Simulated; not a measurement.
# BH4 (doublet): from Hartree-Fock to the top rungs at distance H1–H2 along a hydrogen transfer = 1.034 Å, cc-pVDZ, part 2 of 2

Gaussian basis; cc-pVDZ, core rule «outside noble gas», up to 1 orbitals frozen. The steps go on from the part before.

## 13. CASSCF and MRCISD+Q, 7 electrons in 8 orbitals

Input file in.yaml:

```yaml
crystal:
  periodic: [false, false, false]
  atoms:
    - {symbol: H, position_ang: [-2.231547, 0.000000, 0.000000]}
    - {symbol: H, position_ang: [-1.197547, 0.000000, 0.000000]}
    - {symbol: B, position_ang: [0.189453, 0.000000, 0.000000]}
    - {symbol: H, position_ang: [0.698526, 0.000000, 1.077008]}
    - {symbol: H, position_ang: [0.698526, 0.000000, -1.077008]}
basis:
  gaussian: {orbitals: cc-pVDZ}
magnetization: {spin_polarized: false, initial_magnetization: 1}
correlation: {method: fic_mrcisd_q, electrons: outside_noble_gas, active_space: {window: {electrons: 7, orbitals: 8}, shells: [{species: B, l: s, shell: 2}, {species: B, l: p, shell: 2}, {species: H, l: s, shell: 1}]}}
```

Started as:

```bash
$ dft run in.yaml --threads 1 --pin off --events-out ev --progress --plain --max-ram 4096MiB --backend cpu
```

Output, cut to the lines that bear on the results:

```text
Functional definition: HF
  name "HF"
  cite "Fock, Z. Phys. 61, 126 (1930) doi:10.1007/BF01340294"
  parent pbe
[...]
598 factors; integrals over basis functions are off by at most 2.2e-7 eV
[...]
mean field -730.60469049 eV, -26.8492271538 hartree, gradient 3.4e-6 eV, S^2 0.750000; 3 other end points of the search recorded, 0 dependent functions left out
reference -730.60469049 eV, -26.8492271538 hartree; 5, 4 occupied and 29, 30 virtual orbitals, 598 factors
state -732.19872201 eV, -26.9078067318 hartree
contracted CI cycle   1: correlation 0.00000000 eV, 0.0000000000 hartree, residual 1.17e1 eV
contracted CI cycle   2: correlation -1.98384904 eV, -0.0729051076 hartree, residual 2.59e0 eV
contracted CI cycle   3: correlation -2.07827860 eV, -0.0763753297 hartree, residual 5.51e-1 eV
contracted CI cycle   4: correlation -2.08249328 eV, -0.0765302166 hartree, residual 1.30e-1 eV
contracted CI cycle   5: correlation -2.08271307 eV, -0.0765382937 hartree, residual 2.95e-2 eV
contracted CI cycle   6: correlation -2.08272440 eV, -0.0765387101 hartree, residual 6.77e-3 eV
contracted CI cycle   7: correlation -2.08272501 eV, -0.0765387323 hartree, residual 1.57e-3 eV
contracted CI cycle   8: correlation -2.08272504 eV, -0.0765387336 hartree, residual 3.91e-4 eV
state -732.19872201 eV, -26.9078067318 hartree; corrected -734.35948552 eV, -26.9872133260 hartree
Total energy: -734.35948552 eV, -26.9872133260 hartree
Checks for a lower state left out: starts, orbital_swaps
```

Wall time 2.7 s (1 thread of AMD EPYC 7R13, shared host).

From the report: 990 determinants; active occupations 1.98, 1.98, 1.97, 1.00, 0.03, 0.02, 0.02, 0.01.

## 14. CASSCF and NEVPT2, 7 electrons in 8 orbitals

in.yaml: that of step 13 with these lines changed.

```diff
@@ -11,2 +11,2 @@
 magnetization: {spin_polarized: false, initial_magnetization: 1}
-correlation: {method: fic_mrcisd_q, electrons: outside_noble_gas, active_space: {window: {electrons: 7, orbitals: 8}, shells: [{species: B, l: s, shell: 2}, {species: B, l: p, shell: 2}, {species: H, l: s, shell: 1}]}}
+correlation: {method: sc_nevpt2, electrons: outside_noble_gas, active_space: {window: {electrons: 7, orbitals: 8}, shells: [{species: B, l: s, shell: 2}, {species: B, l: p, shell: 2}, {species: H, l: s, shell: 1}]}}
```

Launched as before.

Output:

```text
Functional definition: HF
  name "HF"
  cite "Fock, Z. Phys. 61, 126 (1930) doi:10.1007/BF01340294"
  parent pbe
  exchange = exact_x
  correlation = 0
598 factors; integrals over basis functions are off by at most 2.2e-7 eV
mean field evaluation 1: about -729.8504 eV, gradient 9.7e0 eV
mean field evaluation 2: about -729.8503 eV, gradient 9.7e0 eV
mean field evaluation 4: about -730.5696 eV, gradient 1.0e0 eV
mean field evaluation 8: about -730.6047 eV, gradient 5.7e-3 eV
mean field evaluation 16: about -728.8735 eV, gradient 1.6e-4 eV
mean field -730.60469049 eV, -26.8492271538 hartree, gradient 3.4e-6 eV, S^2 0.750000; 3 other end points of the search recorded, 0 dependent functions left out
reference -730.60469049 eV, -26.8492271538 hartree; 5, 4 occupied and 29, 30 virtual orbitals, 598 factors
state -732.19872201 eV, -26.9078067318 hartree
state -732.19872201 eV, -26.9078067318 hartree; corrected -733.75269870 eV, -26.9649143216 hartree
Total energy: -733.75269870 eV, -26.9649143216 hartree
Checks for a lower state left out: starts, orbital_swaps
```

Wall time 1.9 s (1 thread of AMD EPYC 7R13, shared host).

From the report: 990 determinants; active occupations 1.98, 1.98, 1.97, 1.00, 0.03, 0.02, 0.02, 0.01.

## 15. Full CI

in.yaml: that of step 14 with these lines changed.

```diff
@@ -11,2 +11,2 @@
 magnetization: {spin_polarized: false, initial_magnetization: 1}
-correlation: {method: sc_nevpt2, electrons: outside_noble_gas, active_space: {window: {electrons: 7, orbitals: 8}, shells: [{species: B, l: s, shell: 2}, {species: B, l: p, shell: 2}, {species: H, l: s, shell: 1}]}}
+correlation: {method: fci, electrons: outside_noble_gas}
```

Started as:

```bash
$ dft run in.yaml --threads 2 --pin off --events-out ev --progress --plain --max-ram 24576MiB --backend cuda --devices 0, --max-vram 18GiB
```

Output, cut to the lines that bear on the results:

```text
Functional definition: HF
  name "HF"
  cite "Fock, Z. Phys. 61, 126 (1930) doi:10.1007/BF01340294"
  parent pbe
[...]
598 factors; integrals over basis functions are off by at most 2.2e-7 eV
[...]
mean field -730.60469049 eV, -26.8492271538 hartree, gradient 3.4e-6 eV, S^2 0.750000; 3 other end points of the search recorded, 0 dependent functions left out
determinant -730.60469049 eV, -26.8492271538 hartree, with singles and doubles -734.29190531 eV, -26.9847297991 hartree
determinant -728.87351760 eV, -26.7856077235 hartree, with singles and doubles -732.90198808 eV, -26.9336512831 hartree
1 core orbitals not correlated: weight in the atoms' cores, before any rotation towards them, 1.000 or more for the frozen orbitals, at most 0.000 for the correlated occupied ones
reference -730.60469049 eV, -26.8492271538 hartree; 4, 3 occupied and 29, 30 virtual orbitals, 598 factors
state -734.36750697 eV, -26.9875081089 hartree
Total energy: -734.36750697 eV, -26.9875081089 hartree
```

It took 43 s on 1 × H100 (card shared with other runs) with 2 threads of AMD EPYC 7R13, shared host; peak host memory 0.9 GiB.

From the report: 55,991,320 determinants, symmetry A1.

## 16. Natural occupations

Natural occupations of the FCI state about the gap (report; correlated orbitals 1 to 10): 1.960, 1.957, 1.950, 0.993, 0.027, 0.019, 0.018, 0.017, 0.009, 0.009. The count of effectively unpaired electrons, Σ n²(2 − n)², is 1.03; a single determinant of this spin has 1.

## 17. Misses and costs

The yardstick is full CI for this spin, exact in this basis with these frozen cores. Rows without a time come out of other runs: HF, MP2 and CCSD of CCSD(T), CCSDT of CCSDT(Q), CASSCF and MRCISD of the multireference runs.

Differences are taken before rounding.

```csv
method,energy from the lowest RHF (meV),from FCI (meV),time
RHF,0.0,+3762.8,
UHF,-199.0,+3563.8,
RMP2,-2929.2,+833.6,
UMP2,-2920.2,+842.6,
CISD,-3546.5,+216.3,0.55 s
RCCSD,-3687.3,+75.5,
UCCSD,-3691.1,+71.7,
RCCSD(T),-3746.6,+16.3,0.76 s
UCCSD(T),-3746.5,+16.3,0.67 s
BCCD(T),-3746.6,+16.2,0.82 s
RCCSDT,-3760.8,+2.0,
UCCSDT,-3761.0,+1.8,
RCCSDT(Q),-3762.4,+0.4,4.4 s
UCCSDT(Q),-3762.5,+0.3,4 s
RCCSDTQ,-3762.8,+0.1,32 s (GPU)
UCCSDTQ,-3762.8,0.0,27 s (GPU)
CASSCF pair,-612.0,+3150.8,
NEVPT2 pair,-2992.4,+770.4,0.43 s
CASSCF valence,-1594.0,+2168.8,
NEVPT2 valence,-3148.0,+614.8,1.9 s
MRCISD valence,-3676.8,+86.1,
MRCISD+Q valence,-3754.8,+8.0,2.7 s
FCI,-3762.8,0,43 s (GPU)
```

Some runs used a GPU and others CPU threads alone; cost is compared among the CPU runs only.

Among the levels timed on like hardware, those that no quicker one beats, quickest first: NEVPT2 pair (0.43 s, +770.4 meV); CISD (0.55 s, +216.3 meV); UCCSD(T) (0.67 s, +16.3 meV); RCCSD(T) (0.76 s, +16.3 meV); BCCD(T) (0.82 s, +16.2 meV); MRCISD+Q valence (2.7 s, +8.0 meV); UCCSDT(Q) (4 s, +0.3 meV).

Not comparable, so not listed: CASSCF and MRCISD+Q, 3 electrons in 3 orbitals (they don't share determinant, frozen orbitals or solution with the rows shown, or repeat one).

## 18. Summary of results

What follows sums up all 2 parts.

| quantity | value |
| --- | --- |
| FCI below the RHF energy | -3.7628 eV |
| RMP2 from FCI | +833.6 meV |
| UMP2 from FCI | +842.6 meV |
| RCCSD from FCI | +75.5 meV |
| RCCSD(T) from FCI | +16.3 meV |
| UCCSD(T) from FCI | +16.3 meV |
| RCCSDT(Q) from FCI | +0.4 meV |
| UCCSDT(Q) from FCI | +0.3 meV |
| NEVPT2 pair from FCI | +770.4 meV |
| NEVPT2 valence from FCI | +614.8 meV |
| MRCISD+Q valence from FCI | +8.0 meV |
| levels within 1 kcal/mol (43 meV) | RCCSD(T), UCCSD(T), BCCD(T), RCCSDT, UCCSDT, RCCSDT(Q), UCCSDT(Q), RCCSDTQ, UCCSDTQ, MRCISD+Q valence |
| T1 diagnostic | 0.024 |
| effectively unpaired electrons | 1.03 |

RCCSD(T) lands +16.3 meV from the yardstick (0.4 % of the correlation energy). One determinant dominates. Of the multireference levels listed MRCISD+Q valence comes nearest in total energy (+8.0 meV), which doesn't show that its space is the better one. These misses are within one basis, not against nature; the frozen cores of restricted and unrestricted runs differ, which can shift their rows.

For cost: UCCSDT(Q) gets within 0.3 meV in 4 s; the quickest level in the cost chart, NEVPT2 pair, takes 0.43 s and misses by 770.4 meV.
